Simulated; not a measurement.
Results of r²SCAN+rVV10 (PAW) for zinc-blende CuCl.

Numerical settings: plane-wave cutoff 560 eV, 12×12×12 k mesh, Fermi–Dirac smearing 0.01 eV, no spin polarisation, scalar-relativistic PAW data made under PBE.

The direct gap at Γ against volume; x = 100 ln(V/18.858 Å³). One gap is withheld.

```tsv
V (Å³/atom)	x	gap (eV)
17.727	-6.18	?
18.104	-4.08	1.046
18.481	-2.02	0.996
18.858	0.00	0.950
19.236	1.98	0.906
19.613	3.93	0.865
19.990	5.83	0.826
```

Q: Fit a straight line to the rows shown, give the volume deformation potential and predict the withheld gap.

A: Means of the 6 rows: x̄ = 0.940, ȳ = 0.9315 eV. Σ(x − x̄)(y − ȳ) = -1.5244 and Σ(x − x̄)² = 68.779, so the slope is -0.0222 eV per unit of x, and dE_g/d ln V = -2.2 eV. At x = -6.18: 0.9315 + (-0.0222) × (-6.18 − (0.940)) = 1.090 eV. The run gives 1.099 eV, 0.009 eV above the line, as the curve bends the same way over all rows.

Measured, for comparison: band gap 3.39 eV (2 K, zero-point motion not removed; as tabulated in arXiv:1206.3780). Computed (rounded) less measured: band gap -2.44 eV.
